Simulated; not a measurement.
Question: Al (fcc (Cu type), Fm-3m) is relaxed with PBEsol in a plane-wave PAW code. What lattice parameters of the conventional cell result?

Answer: a = 4.014 Å.

Measured, for comparison: a (Å) 4.018 [static lattice; 0 K; as given in Daniel Mejia-Rodriguez, S. B. Trickey, Physical review. B. (2018), arXiv:1807.09216] against 4.014. The calculation is for a static lattice.

The PBEsol relaxation kept the symmetry of its start.

Potentials: the earlier of the program's two PAW sets. The files were generated under PBE; for other functionals the program regenerates the frozen cores, and for LDA and PBEsol the local potential too.
